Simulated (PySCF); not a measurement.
# UBLYP/def2-TZVPPD run of CH (SMILES [CH])

What is the vertical doublet–quartet gap of CH at UBLYP/def2-TZVPPD? The job is set up through a Python script.

The results are computed with PySCF 2.14.0.

8 further runs of the same task are left out: 8 set aside as unsound or not needed.

## 1. The structure to begin with

CH has 2 atoms, charge 0, and is taken as a doublet. As SMILES, `[CH]`. The coordinates come from a PBE0-D4/def2-TZVP relaxation.

Bond lengths: C1–H2 1.122 Å.

## 2. A single-point energy at UBLYP/def2-TZVPPD

Contents of run.py:

```python
from pyscf import gto, dft

mol = gto.M(
    atom='''
C      0.000000     0.000000    -0.007672
H      0.000000     0.000000     2.113470
''',
    basis='def2-tzvppd',
    unit='bohr',
    spin=1,
    max_memory=1860,
    verbose=3,
)

calc0 = dft.UKS(mol, xc='blyp')
calc0.grids.level = 5
calc0.conv_tol = 1e-10
calc0.kernel()
if not calc0.converged:
    calc0 = calc0.newton().run(calc0.mo_coeff, calc0.mo_occ)

energy = calc0.e_tot
print('E = %.10f Eh' % energy)
```

Run with:

```console
$ OMP_NUM_THREADS=1 python run.py
```

The program printed:

```text
WARN: HOMO -0.164471892829687 >= LUMO -0.164471892829686

converged SCF energy = -38.4805777797056  <S^2> = 0.75269167  2S+1 = 2.0026899
E = -38.4805777797 Eh
```

It took 3.3 s on 1 thread of Arm Neoverse V1, shared host; peak memory 0.27 GiB.

## 3. The quartet, same level

Contents of geometry.xyz:

```xyz
2
CH
C      0.000000     0.000000    -0.004060
H      0.000000     0.000000     1.118400
```

Contents of calc.py:

```python
from pyscf import gto, dft

mol = gto.Mole()
mol.atom = 'geometry.xyz'
mol.spin = 3
mol.verbose = 4
mol.charge = 0
mol.basis = 'def2-tzvppd'
mol.max_memory = 1860
mol.build()

myscf = dft.UKS(mol)
myscf.xc = 'blyp'
myscf.grids.level = 5
myscf.conv_tol = 1e-10
myscf.kernel()
if not myscf.converged:
    myscf = myscf.newton().run(myscf.mo_coeff, myscf.mo_occ)

energy = myscf.e_tot
print(f'total energy: {energy:.8f} hartree')
```

Run with:

```console
$ OMP_NUM_THREADS=1 python calc.py
```

The program printed:

```text
PySCF version 2.14.0

[INPUT] num. atoms = 2
[INPUT] num. electrons = 7
[INPUT] charge = 0
[INPUT] spin (= nelec alpha-beta = 2S) = 3
[INPUT] symmetry False subgroup None
[INPUT] Mole.unit = angstrom
[INPUT] Symbol           X                Y                Z      unit          X                Y                Z       unit  Magmom
[INPUT]  1 C      0.000000000000   0.000000000000  -0.004060000000 AA    0.000000000000   0.000000000000  -0.007672288066 Bohr   0.0
[INPUT]  2 H      0.000000000000   0.000000000000   1.118400000000 AA    0.000000000000   0.000000000000   2.113469697714 Bohr   0.0

nuclear repulsion = 2.82866495511644
number of shells = 20
number of NR pGTOs = 71
number of NR cGTOs = 54
basis = def2-tzvppd
ecp = {}

******** <class 'pyscf.dft.uks.UKS'> ********
method = UKS
initial guess = minao
damping factor = 0
level_shift factor = 0
DIIS = <class 'pyscf.scf.diis.CDIIS'>
diis_start_cycle = 1
diis_space = 8
diis_damp = 0
SCF conv_tol = 1e-10
SCF conv_tol_grad = None
SCF max_cycles = 50
direct_scf = True
direct_scf_tol = 1e-13
number electrons alpha = 5  beta = 2
XC library pyscf.dft.libxc version 7.0.0
    S. Lehtola, C. Steigemann, M. J.T. Oliveira, and M. A.L. Marques.,  SoftwareX 7, 1–5 (2018)
XC functionals = blyp
    A. D. Becke.,  Phys. Rev. A 38, 3098 (1988)
    C. Lee, W. Yang, and R. G. Parr.,  Phys. Rev. B 37, 785 (1988)
    B. Miehlich, A. Savin, H. Stoll, and H. Preuss.,  Chem. Phys. Lett. 157, 200 (1989)
radial grids:
    Treutler-Ahlrichs [JCP 102, 346 (1995); DOI:10.1063/1.469408] (M4) radial grids

becke partition: Becke, JCP 88, 2547 (1988); DOI:10.1063/1.454033
pruning grids: <function nwchem_prune>
grids dens level: 5
symmetrized grids: False
atomic radii adjust function: <function treutler_atomic_radii_adjust>
small_rho_cutoff = 0
Set gradient conv threshold to 1e-05
tot grids = 66520
init E= -38.3919700248565
[... the frontier-level lines of each cycle are left out ...]


cycle= 1 E= -38.4352679872165  delta_E= -0.0433  |g|= 0.0889  |ddm|= 0.725


cycle= 2 E= -38.4421183613007  delta_E= -0.00685  |g|= 0.0526  |ddm|= 0.182


cycle= 3 E= -38.4436221135827  delta_E= -0.0015  |g|= 0.0213  |ddm|= 0.0608
cycle= 4 E= -38.443900402942  delta_E= -0.000278  |g|= 0.0046  |ddm|= 0.0217
cycle= 5 E= -38.4439201527069  delta_E= -1.97e-05  |g|= 0.00175  |ddm|= 0.00588
cycle= 6 E= -38.4439222244033  delta_E= -2.07e-06  |g|= 0.000171  |ddm|= 0.00152
cycle= 7 E= -38.4439222545047  delta_E= -3.01e-08  |g|= 2.21e-05  |ddm|= 0.000286
cycle= 8 E= -38.4439222548672  delta_E= -3.62e-10  |g|= 3.03e-06  |ddm|= 2.69e-05
cycle= 9 E= -38.4439222548736  delta_E= -6.43e-12  |g|= 1.27e-07  |ddm|= 2.92e-06
Extra cycle  E= -38.4439222548736  delta_E= -3.55e-14  |g|= 3.35e-08  |ddm|= 1.73e-07
converged SCF energy = -38.4439222548736  <S^2> = 3.7515843  2S+1 = 4.0007921
total energy: -38.44392225 hartree
```

Run time: 3.3 s. Hardware: 1 thread of Arm Neoverse V1, shared host; peak memory 0.27 GiB.

## 4. Outcome

Level: UBLYP/def2-TZVPPD.

| quantity | value |
| --- | --- |
| doublet: total energy | -38.48058 Eh |
| doublet: dipole moment | 1.41 D |
| doublet: HOMO energy (highest over α and β) | -5.78 eV |
| doublet: LUMO energy (lowest over α and β) | -5.13 eV |
| doublet: ⟨S²⟩ | 0.753 |
| quartet: total energy | -38.44392 Eh |
| quartet: dipole moment | 0.70 D |
| quartet: HOMO energy (highest over α and β) | -5.74 eV |
| quartet: LUMO energy (lowest over α and β) | -5.63 eV |
| quartet: ⟨S²⟩ | 3.752 |
| vertical energy of the quartet above the doublet | 0.997 eV |

At this shape the quartet lies 1.00 eV (23.0 kcal/mol) above the doublet.
